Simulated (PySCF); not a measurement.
# PF₃: NMR shifts at several levels of theory

Aim: compute the NMR shifts of PF₃ (`FP(F)F`) at several levels, and see how far they spread and what each costs.

Computed with PySCF 2.14.0, with density-fitted response routines of our own, on a single molecule in the gas phase. Atoms count from 0, in the outputs and in this text.

**Measured values to compare with.**

G. L. Stoychev, PhD thesis, Univ. Bonn 2021 (Stoychev, Auer, Izsak, Neese, JCTC 2018, 14, 619) reports, for the gas: 19F shielding of F0, F2, F3 230.8 ppm; 31P shielding of P1 222.7 ppm.

The results are compared with them further down.

## Step 1: The starting structure

4 atoms, charge 0, multiplicity 1; geometry from: GFN2-xTB. The atoms were then displaced at random by about 0.01 Å, so the start is not that level's minimum.

Bonds of the start (Å): F0–P1 1.59, P1–F2 1.59, P1–F3 1.59.

## Step 2: Relaxing the molecule at PBE0-D3(BJ)/def2-SVP

The job: settings as JSON, then the geometry in Å.

```
{"job": {"xc": "PBE0", "basis": "def2-SVP", "d3": "d3bj", "grid": 1, "shake": 0.01, "kind": "geom"}, "charge": 0, "multiplicity": 1}
F     -0.816140    -1.080330    -0.216170
P     -0.003480    -0.003570     0.634670
F      1.316520    -0.199930    -0.228020
F     -0.458910     1.258460    -0.223480
```

The run is started by

```console
$ OMP_NUM_THREADS=1 python probes_run.py task.json out
```

This one command runs all jobs of the session in turn.

Standard output:

```text
step   0  E = -640.20616800  max force = 0.022659
step   1  E = -640.20892151  max force = 0.007067
step   2  E = -640.20914091  max force = 0.006424
step   3  E = -640.20927621  max force = 0.001112
step   4  E = -640.20928998  max force = 0.000211
optimisation converged
```

It took 4.7 s on 1 thread of Arm Neoverse V1, shared host.

Along the way:

| step | energy from step 0 (eV) | largest force component (eV/Å) |
| --- | --- | --- |
| 0 | 0.0000 | 1.1652 |
| 1 | -0.0749 | 0.3634 |
| 2 | -0.0809 | 0.3303 |
| 3 | -0.0846 | 0.0572 |
| 4 | -0.0850 | 0.0109 |

Close pairs (by a distance rule), those that changed most:

| bond | before (Å) | after (Å) | change (Å) |
| --- | --- | --- | --- |
| P1–F2 | 1.589 | 1.596 | +0.007 |
| P1–F3 | 1.593 | 1.596 | +0.004 |
| F0–P1 | 1.595 | 1.596 | +0.001 |

The final coordinates are the input of the step that follows.

| at the end point | value |
| --- | --- |
| point group (found at 0.08 Å tolerance) | C3v |
| rotational constants (GHz, main isotopes) | 7.523, 7.506, 4.631 |
| dipole moment (D) | 1.30 |

## Step 3: Shielding tensors: WP04/pcSseg-2

The job: settings as JSON, then the geometry in Å.

```
{"job": {"kind": "nmr", "xc": "WP04", "basis": "pcSseg-2", "pop": false}, "charge": 0, "multiplicity": 1}
F     -0.826552    -1.064937    -0.378049
P      0.017653    -0.107084     0.579081
F      1.378947    -0.138172    -0.253245
F     -0.532052     1.282202     0.017144
```

With the program's defaults for keys left out, this is: GIAO WP04/pcSseg-2 NMR shielding, non-relativistic, gas phase.

Standard output:

```text
coarse grid: 4888 points
cycle   1  E = -649.3343350976  dE =  5.729e-01  |g| = 1.366e+00  |ddm| = 1.600e+00
cycle   2  E = -648.6121345749  dE =  7.222e-01  |g| = 2.554e+00  |ddm| = 1.499e+00
cycle   3  E = -649.5962533623  dE = -9.841e-01  |g| = 9.848e-02  |ddm| = 1.094e+00
cycle   4  E = -649.5980534186  dE = -1.800e-03  |g| = 2.740e-02  |ddm| = 1.463e-01
cycle   5  E = -649.5981602444  dE = -1.068e-04  |g| = 4.969e-03  |ddm| = 2.846e-02
cycle   6  E = -649.5981638569  dE = -3.613e-06  |g| = 1.319e-03  |ddm| = 3.084e-03
final grid: 46744 points
cycle   7  E = -649.5857654136  dE = -3.637e-05  |g| = 2.779e-03  |ddm| = 1.140e-02
cycle   8  E = -649.5857633670  dE =  2.047e-06  |g| = 4.582e-03  |ddm| = 2.780e-03
cycle   9  E = -649.5857663868  dE = -3.020e-06  |g| = 3.503e-04  |ddm| = 1.861e-03
cycle  10  E = -649.5857664017  dE = -1.492e-08  |g| = 1.148e-04  |ddm| = 1.817e-04
cycle  11  E = -649.5857664031  dE = -1.405e-09  |g| = 5.166e-05  |ddm| = 6.166e-05
cycle  12  E = -649.5857664035  dE = -4.038e-10  |g| = 3.897e-06  |ddm| = 2.563e-05
converged SCF energy = -649.5857664035

GIAO shielding tensors (ppm)
atom      isotropic    diamagn.    paramagn.     s11        s22        s33       span
  0 F      211.179     472.771    -261.593     74.816    197.909    360.812    285.996
  1 P      158.120     959.510    -801.390     63.357     63.695    347.308    283.951
  2 F      211.206     472.756    -261.551     75.145    197.708    360.764    285.619
  3 F      211.022     472.796    -261.774     74.462    197.658    360.947    286.485
```

Run time: 5 s. Hardware: 1 thread of Arm Neoverse V1, shared host; peak memory 0.62 GiB.

Shifts follow as δ = σ(reference) − σ, with reference shieldings (ppm) from runs at the same level and on the same kind of geometry: 19F CFCl3 177.3, 31P H3PO4 287.8. The references are single molecules in the gas phase, so shifts against H2O, NH3, PH3, H3PO4 or CFCl3 are not on the usual liquid scales and can be off by tens of ppm. Atoms listed in one row are averaged.

| atoms | environment | σ (ppm) | δ (ppm) | measured |
| --- | --- | --- | --- | --- |
| F0, F2, F3 | fluorine bonded to P | 211.1 | -33.8 | 230.8 (σ) |
| P1 | phosphorus bonded to 3 F | 158.1 | 129.6 | 222.7 (σ) |

Measured values: gas; G. L. Stoychev, PhD thesis, Univ. Bonn 2021 (Stoychev, Auer, Izsak, Neese, JCTC 2018, 14, 619). (σ) marks an absolute shielding.

## Step 4: Shielding tensors: B97-2/pcSseg-2

The job: settings as JSON, then the geometry in Å.

```
{"job": {"kind": "nmr", "xc": "B97-2", "basis": "pcSseg-2", "pop": false}, "charge": 0, "multiplicity": 1}
F     -0.826552    -1.064937    -0.378049
P      0.017653    -0.107084     0.579081
F      1.378947    -0.138172    -0.253245
F     -0.532052     1.282202     0.017144
```

With the program's defaults for keys left out, this is: GIAO B97-2/pcSseg-2 NMR shielding, non-relativistic, gas phase.

Standard output:

```text
coarse grid: 4888 points
cycle   1  E = -640.9553198100  dE =  4.820e-01  |g| = 8.950e-01  |ddm| = 1.675e+00
cycle   2  E = -640.7444205873  dE =  2.109e-01  |g| = 1.491e+00  |ddm| = 1.041e+00
cycle   3  E = -641.0765703829  dE = -3.321e-01  |g| = 3.534e-02  |ddm| = 6.411e-01
cycle   4  E = -641.0767636790  dE = -1.933e-04  |g| = 1.277e-02  |ddm| = 3.872e-02
cycle   5  E = -641.0767851494  dE = -2.147e-05  |g| = 1.450e-03  |ddm| = 8.024e-03
cycle   6  E = -641.0767856408  dE = -4.915e-07  |g| = 5.745e-04  |ddm| = 2.343e-03
final grid: 46744 points
cycle   7  E = -641.0680409889  dE = -2.418e-05  |g| = 1.381e-02  |ddm| = 1.388e-02
cycle   8  E = -641.0680060555  dE =  3.493e-05  |g| = 2.068e-02  |ddm| = 1.261e-02
cycle   9  E = -641.0680666467  dE = -6.059e-05  |g| = 6.318e-04  |ddm| = 8.098e-03
cycle  10  E = -641.0680666811  dE = -3.434e-08  |g| = 1.250e-04  |ddm| = 4.324e-04
cycle  11  E = -641.0680666825  dE = -1.447e-09  |g| = 7.571e-05  |ddm| = 8.338e-05
cycle  12  E = -641.0680666834  dE = -8.264e-10  |g| = 8.658e-06  |ddm| = 3.339e-05
converged SCF energy = -641.0680666834

GIAO shielding tensors (ppm)
atom      isotropic    diamagn.    paramagn.     s11        s22        s33       span
  0 F      203.983     470.016    -266.034     65.715    195.189    351.045    285.330
  1 P      181.381     957.264    -775.883     91.721     92.039    360.382    268.661
  2 F      204.039     470.000    -265.962     66.089    195.019    351.008    284.919
  3 F      203.831     470.045    -266.214     65.364    194.933    351.196    285.832
```

Run time: 5 s. Hardware: 1 thread of Arm Neoverse V1, shared host; peak memory 0.62 GiB.

In short: δ F0 -26.5, P1 121.8 ppm (means over like atoms).

## Step 5: Shielding tensors: BHandHLYP/pcSseg-2

The job: settings as JSON, then the geometry in Å.

```
{"job": {"kind": "nmr", "xc": "BHandHLYP", "basis": "pcSseg-2", "pop": false}, "charge": 0, "multiplicity": 1}
F     -0.826552    -1.064937    -0.378049
P      0.017653    -0.107084     0.579081
F      1.378947    -0.138172    -0.253245
F     -0.532052     1.282202     0.017144
```

Level: GIAO BHandHLYP/pcSseg-2 NMR shielding, non-relativistic, gas phase.

Standard output:

```text
coarse grid: 4888 points
cycle   1  E = -640.9274057116  dE =  4.292e-01  |g| = 8.392e-01  |ddm| = 1.706e+00
cycle   2  E = -640.8939312463  dE =  3.347e-02  |g| = 1.007e+00  |ddm| = 8.953e-01
cycle   3  E = -641.0385272491  dE = -1.446e-01  |g| = 4.216e-02  |ddm| = 4.176e-01
cycle   4  E = -641.0388452612  dE = -3.180e-04  |g| = 1.252e-02  |ddm| = 4.760e-02
cycle   5  E = -641.0388770108  dE = -3.175e-05  |g| = 1.467e-03  |ddm| = 1.297e-02
cycle   6  E = -641.0388779498  dE = -9.390e-07  |g| = 3.004e-04  |ddm| = 2.762e-03
final grid: 46744 points
cycle   7  E = -641.0320126630  dE = -7.974e-06  |g| = 1.654e-03  |ddm| = 6.179e-03
cycle   8  E = -641.0320126246  dE =  3.844e-08  |g| = 1.703e-03  |ddm| = 1.164e-03
cycle   9  E = -641.0320130082  dE = -3.836e-07  |g| = 1.318e-04  |ddm| = 6.793e-04
cycle  10  E = -641.0320130112  dE = -2.975e-09  |g| = 3.216e-05  |ddm| = 9.748e-05
cycle  11  E = -641.0320130114  dE = -1.874e-10  |g| = 1.446e-05  |ddm| = 2.157e-05
converged SCF energy = -641.0320130114

GIAO shielding tensors (ppm)
atom      isotropic    diamagn.    paramagn.     s11        s22        s33       span
  0 F      217.761     470.284    -252.522     79.733    209.466    364.085    284.351
  1 P      190.935     955.466    -764.532     91.534     91.867    389.402    297.868
  2 F      217.827     470.270    -252.443     80.104    209.337    364.040    283.936
  3 F      217.619     470.313    -252.694     79.408    209.217    364.231    284.822
```

Wall time 5 s (1 thread of Arm Neoverse V1, shared host); peak memory 0.62 GiB.

Key values: δ F0 -15.7, P1 112.7 ppm (means over like atoms).

## Step 6: Shielding tensors: CAM-B3LYP/pcSseg-2

The job: settings as JSON, then the geometry in Å.

```
{"job": {"kind": "nmr", "xc": "CAM-B3LYP", "basis": "pcSseg-2", "pop": false}, "charge": 0, "multiplicity": 1}
F     -0.826552    -1.064937    -0.378049
P      0.017653    -0.107084     0.579081
F      1.378947    -0.138172    -0.253245
F     -0.532052     1.282202     0.017144
```

With the program's defaults for keys left out, this is: GIAO CAM-B3LYP/pcSseg-2 NMR shielding, non-relativistic, gas phase.

Standard output:

```text
coarse grid: 4888 points
cycle   1  E = -640.9847618495  dE =  4.364e-01  |g| = 8.888e-01  |ddm| = 1.691e+00
cycle   2  E = -640.9026256435  dE =  8.214e-02  |g| = 1.215e+00  |ddm| = 9.300e-01
cycle   3  E = -641.1070183491  dE = -2.044e-01  |g| = 4.766e-02  |ddm| = 4.730e-01
cycle   4  E = -641.1073592594  dE = -3.409e-04  |g| = 1.099e-02  |ddm| = 4.536e-02
cycle   5  E = -641.1073839287  dE = -2.467e-05  |g| = 1.318e-03  |ddm| = 1.190e-02
cycle   6  E = -641.1073846584  dE = -7.297e-07  |g| = 4.430e-04  |ddm| = 2.395e-03
final grid: 46744 points
cycle   7  E = -641.0971765695  dE = -1.562e-05  |g| = 1.820e-03  |ddm| = 8.144e-03
cycle   8  E = -641.0971764559  dE =  1.136e-07  |g| = 1.981e-03  |ddm| = 1.288e-03
cycle   9  E = -641.0971769547  dE = -4.988e-07  |g| = 2.223e-04  |ddm| = 7.621e-04
cycle  10  E = -641.0971769622  dE = -7.564e-09  |g| = 4.757e-05  |ddm| = 1.304e-04
cycle  11  E = -641.0971769626  dE = -3.467e-10  |g| = 2.921e-05  |ddm| = 3.655e-05
converged SCF energy = -641.0971769626

GIAO shielding tensors (ppm)
atom      isotropic    diamagn.    paramagn.     s11        s22        s33       span
  0 F      199.000     470.392    -271.392     56.888    189.495    350.617    293.730
  1 P      159.028     956.503    -797.475     63.715     64.048    349.321    285.606
  2 F      199.065     470.378    -271.313     57.269    189.344    350.582    293.313
  3 F      198.855     470.422    -271.568     56.550    189.238    350.775    294.225
```

Wall time 6.7 s (1 thread of Arm Neoverse V1, shared host); peak memory 0.67 GiB.

In short: δ F0 -13.0, P1 124.7 ppm (means over like atoms).

## Step 7: NMR shieldings: wB97X-D/pcSseg-2

The job: settings as JSON, then the geometry in Å.

```
{"job": {"kind": "nmr", "xc": "wB97X-D", "basis": "pcSseg-2", "pop": false}, "charge": 0, "multiplicity": 1}
F     -0.826552    -1.064937    -0.378049
P      0.017653    -0.107084     0.579081
F      1.378947    -0.138172    -0.253245
F     -0.532052     1.282202     0.017144
```

With the program's defaults for keys left out, this is: GIAO wB97X-D/pcSseg-2 NMR shielding, non-relativistic, gas phase.

Standard output:

```text
coarse grid: 4888 points
cycle   1  E = -640.9301409796  dE =  4.176e-01  |g| = 8.805e-01  |ddm| = 1.639e+00
cycle   2  E = -640.8932297809  dE =  3.691e-02  |g| = 1.083e+00  |ddm| = 8.713e-01
cycle   3  E = -641.0532162035  dE = -1.600e-01  |g| = 4.581e-02  |ddm| = 4.109e-01
cycle   4  E = -641.0535415601  dE = -3.254e-04  |g| = 1.060e-02  |ddm| = 4.099e-02
cycle   5  E = -641.0535731032  dE = -3.154e-05  |g| = 1.647e-03  |ddm| = 1.457e-02
cycle   6  E = -641.0535746414  dE = -1.538e-06  |g| = 5.733e-04  |ddm| = 3.551e-03
final grid: 46744 points
cycle   7  E = -641.0540645527  dE = -6.407e-05  |g| = 1.304e-02  |ddm| = 1.632e-02
cycle   8  E = -641.0540564738  dE =  8.079e-06  |g| = 1.544e-02  |ddm| = 9.299e-03
cycle   9  E = -641.0540869165  dE = -3.044e-05  |g| = 3.628e-04  |ddm| = 5.156e-03
cycle  10  E = -641.0540869322  dE = -1.566e-08  |g| = 1.069e-04  |ddm| = 2.672e-04
cycle  11  E = -641.0540869343  dE = -2.074e-09  |g| = 2.972e-05  |ddm| = 2.019e-04
cycle  12  E = -641.0540869344  dE = -1.392e-10  |g| = 1.641e-05  |ddm| = 3.358e-05
converged SCF energy = -641.0540869344

GIAO shielding tensors (ppm)
atom      isotropic    diamagn.    paramagn.     s11        s22        s33       span
  0 F      202.571     469.495    -266.925     61.234    196.649    349.829    288.595
  1 P      169.155     956.987    -787.832     76.824     77.151    353.490    276.666
  2 F      202.654     469.481    -266.827     61.655    196.504    349.803    288.147
  3 F      202.431     469.524    -267.093     60.911    196.394    349.988    289.076
```

Wall time 6.4 s (1 thread of Arm Neoverse V1, shared host); peak memory 0.65 GiB.

Key values: δ F0 -16.1, P1 123.9 ppm (means over like atoms).

## Step 8: Shielding tensors: LC-wPBE/pcSseg-2

The job: settings as JSON, then the geometry in Å.

```
{"job": {"kind": "nmr", "xc": "LC-wPBE", "basis": "pcSseg-2", "pop": false}, "charge": 0, "multiplicity": 1}
F     -0.826552    -1.064937    -0.378049
P      0.017653    -0.107084     0.579081
F      1.378947    -0.138172    -0.253245
F     -0.532052     1.282202     0.017144
```

Level: GIAO LC-wPBE/pcSseg-2 NMR shielding, non-relativistic, gas phase.

Standard output:

```text
coarse grid: 4888 points
cycle   1  E = -640.7522600579  dE =  3.977e-01  |g| = 8.825e-01  |ddm| = 1.661e+00
cycle   2  E = -640.7459683309  dE =  6.292e-03  |g| = 9.996e-01  |ddm| = 8.370e-01
cycle   3  E = -640.8765109953  dE = -1.305e-01  |g| = 5.537e-02  |ddm| = 3.580e-01
cycle   4  E = -640.8769800249  dE = -4.690e-04  |g| = 1.173e-02  |ddm| = 4.472e-02
cycle   5  E = -640.8770293038  dE = -4.928e-05  |g| = 2.448e-03  |ddm| = 1.961e-02
cycle   6  E = -640.8770316588  dE = -2.355e-06  |g| = 7.044e-04  |ddm| = 4.073e-03
final grid: 46744 points
cycle   7  E = -640.8821947292  dE = -1.059e-04  |g| = 8.309e-03  |ddm| = 2.098e-02
cycle   8  E = -640.8821949970  dE = -2.678e-07  |g| = 7.973e-03  |ddm| = 5.055e-03
cycle   9  E = -640.8822022798  dE = -7.283e-06  |g| = 8.950e-04  |ddm| = 2.559e-03
cycle  10  E = -640.8822024056  dE = -1.258e-07  |g| = 1.333e-04  |ddm| = 4.237e-04
cycle  11  E = -640.8822024088  dE = -3.181e-09  |g| = 1.784e-05  |ddm| = 7.913e-05
cycle  12  E = -640.8822024089  dE = -1.038e-10  |g| = 1.330e-05  |ddm| = 2.229e-05
converged SCF energy = -640.8822024089

GIAO shielding tensors (ppm)
atom      isotropic    diamagn.    paramagn.     s11        s22        s33       span
  0 F      206.392     469.754    -263.362     66.118    203.176    349.883    283.765
  1 P      164.505     957.162    -792.657     69.702     70.045    353.768    284.065
  2 F      206.486     469.740    -263.254     66.540    203.052    349.865    283.325
  3 F      206.268     469.789    -263.521     65.804    202.946    350.053    284.249
```

Run time: 8.7 s. Hardware: 1 thread of Arm Neoverse V1, shared host; peak memory 0.64 GiB.

This run: δ F0 -2.8, P1 127.4 ppm (means over like atoms).

## Step 9: Nuclear shieldings: PBE0/STO-3G

The job: settings as JSON, then the geometry in Å.

```
{"job": {"kind": "nmr", "xc": "PBE0", "basis": "STO-3G", "pop": true}, "charge": 0, "multiplicity": 1}
F     -0.826552    -1.064937    -0.378049
P      0.017653    -0.107084     0.579081
F      1.378947    -0.138172    -0.253245
F     -0.532052     1.282202     0.017144
```

With the program's defaults for keys left out, this is: GIAO PBE0/STO-3G NMR shielding, non-relativistic, gas phase.

Standard output:

```text
coarse grid: 4888 points
cycle   1  E = -632.1744117933  dE =  4.453e-01  |g| = 6.186e-01  |ddm| = 2.679e+00
cycle   2  E = -632.2058408847  dE = -3.143e-02  |g| = 6.035e-01  |ddm| = 1.954e+00
cycle   3  E = -632.3446511905  dE = -1.388e-01  |g| = 4.263e-03  |ddm| = 9.256e-01
cycle   4  E = -632.3446628744  dE = -1.168e-05  |g| = 6.187e-04  |ddm| = 1.177e-02
cycle   5  E = -632.3446630478  dE = -1.734e-07  |g| = 5.510e-04  |ddm| = 2.556e-03
final grid: 46744 points
cycle   6  E = -632.2962229284  dE = -8.328e-07  |g| = 1.632e-03  |ddm| = 5.971e-03
cycle   7  E = -632.2962230690  dE = -1.406e-07  |g| = 1.526e-03  |ddm| = 5.050e-03
cycle   8  E = -632.2962239736  dE = -9.047e-07  |g| = 1.316e-04  |ddm| = 2.502e-03
cycle   9  E = -632.2962239808  dE = -7.162e-09  |g| = 7.250e-06  |ddm| = 2.383e-04
cycle  10  E = -632.2962239808  dE = -3.251e-11  |g| = 3.756e-07  |ddm| = 2.151e-05
converged SCF energy = -632.2962239808

GIAO shielding tensors (ppm)
atom      isotropic    diamagn.    paramagn.     s11        s22        s33       span
  0 F      422.865     458.896     -36.032    329.215    411.707    527.672    198.456
  1 P      360.039     949.236    -589.197    329.357    329.865    420.895     91.539
  2 F      422.812     458.895     -36.083    329.352    411.894    527.191    197.838
  3 F      422.615     458.901     -36.286    329.213    411.357    527.275    198.063
```

Run time: 0.88 s. Hardware: 1 thread of Arm Neoverse V1, shared host; peak memory 0.42 GiB.

In short: δ F0 -118.4, P1 344.6 ppm (means over like atoms).

## Step 10: NMR shieldings: PBE0/6-31G

The job: settings as JSON, then the geometry in Å.

```
{"job": {"kind": "nmr", "xc": "PBE0", "basis": "6-31G", "pop": true}, "charge": 0, "multiplicity": 1}
F     -0.826552    -1.064937    -0.378049
P      0.017653    -0.107084     0.579081
F      1.378947    -0.138172    -0.253245
F     -0.532052     1.282202     0.017144
```

Level: GIAO PBE0/6-31G NMR shielding, non-relativistic, gas phase.

Standard output:

```text
coarse grid: 4888 points
cycle   1  E = -640.2257744646  dE =  6.958e-01  |g| = 8.572e-01  |ddm| = 2.142e+00
cycle   2  E = -640.0710220644  dE =  1.548e-01  |g| = 1.314e+00  |ddm| = 1.767e+00
cycle   3  E = -640.3753930432  dE = -3.044e-01  |g| = 1.552e-02  |ddm| = 9.718e-01
cycle   4  E = -640.3754676856  dE = -7.464e-05  |g| = 3.843e-03  |ddm| = 3.827e-02
cycle   5  E = -640.3754723590  dE = -4.673e-06  |g| = 7.019e-04  |ddm| = 7.744e-03
final grid: 46744 points
cycle   6  E = -640.3734258579  dE = -6.715e-06  |g| = 1.404e-03  |ddm| = 8.216e-03
cycle   7  E = -640.3734258108  dE =  4.706e-08  |g| = 1.605e-03  |ddm| = 2.149e-03
cycle   8  E = -640.3734261954  dE = -3.846e-07  |g| = 3.011e-04  |ddm| = 1.144e-03
cycle   9  E = -640.3734262126  dE = -1.719e-08  |g| = 6.937e-05  |ddm| = 3.059e-04
cycle  10  E = -640.3734262133  dE = -6.827e-10  |g| = 2.740e-05  |ddm| = 6.818e-05
converged SCF energy = -640.3734262133

GIAO shielding tensors (ppm)
atom      isotropic    diamagn.    paramagn.     s11        s22        s33       span
  0 F      217.113     475.537    -258.424     64.590    238.051    348.698    284.108
  1 P      217.395     957.859    -740.464    151.701    152.118    348.366    196.665
  2 F      217.124     475.537    -258.413     64.897    237.718    348.758    283.861
  3 F      216.935     475.532    -258.597     64.147    237.774    348.883    284.736
```

Wall time 1.6 s (1 thread of Arm Neoverse V1, shared host); peak memory 0.41 GiB.

Key values: δ F0 -39.7, P1 146.9 ppm (means over like atoms).

## Step 11: Nuclear shieldings: PBE0/6-31G*

The job: settings as JSON, then the geometry in Å.

```
{"job": {"kind": "nmr", "xc": "PBE0", "basis": "6-31G*", "pop": true}, "charge": 0, "multiplicity": 1}
F     -0.826552    -1.064937    -0.378049
P      0.017653    -0.107084     0.579081
F      1.378947    -0.138172    -0.253245
F     -0.532052     1.282202     0.017144
```

With the program's defaults for keys left out, this is: GIAO PBE0/6-31G* NMR shielding, non-relativistic, gas phase.

Standard output:

```text
coarse grid: 4888 points
cycle   1  E = -640.4067210574  dE =  5.029e-01  |g| = 8.431e-01  |ddm| = 2.170e+00
cycle   2  E = -640.2502565975  dE =  1.565e-01  |g| = 1.297e+00  |ddm| = 1.361e+00
cycle   3  E = -640.5298795552  dE = -2.796e-01  |g| = 2.080e-02  |ddm| = 8.178e-01
cycle   4  E = -640.5299752640  dE = -9.571e-05  |g| = 6.576e-03  |ddm| = 2.994e-02
cycle   5  E = -640.5299837702  dE = -8.506e-06  |g| = 6.223e-04  |ddm| = 4.846e-03
final grid: 46744 points
cycle   6  E = -640.5277038123  dE = -8.062e-06  |g| = 9.569e-04  |ddm| = 8.118e-03
cycle   7  E = -640.5277038926  dE = -8.032e-08  |g| = 8.439e-04  |ddm| = 1.446e-03
cycle   8  E = -640.5277039899  dE = -9.728e-08  |g| = 2.305e-04  |ddm| = 5.723e-04
cycle   9  E = -640.5277039995  dE = -9.579e-09  |g| = 4.460e-05  |ddm| = 2.157e-04
cycle  10  E = -640.5277039998  dE = -2.979e-10  |g| = 2.032e-05  |ddm| = 3.733e-05
converged SCF energy = -640.5277039998

GIAO shielding tensors (ppm)
atom      isotropic    diamagn.    paramagn.     s11        s22        s33       span
  0 F      215.077     472.871    -257.794     69.565    218.531    357.135    287.570
  1 P      243.948     957.705    -713.757    167.107    167.439    397.300    230.193
  2 F      215.139     472.865    -257.726     69.945    218.343    357.130    287.185
  3 F      214.921     472.888    -257.968     69.182    218.294    357.286    288.104
```

Run time: 2 s. Hardware: 1 thread of Arm Neoverse V1, shared host; peak memory 0.41 GiB.

Key values: δ F0 -16.1, P1 132.3 ppm (means over like atoms).

(Part 1 of 2 ends here.)
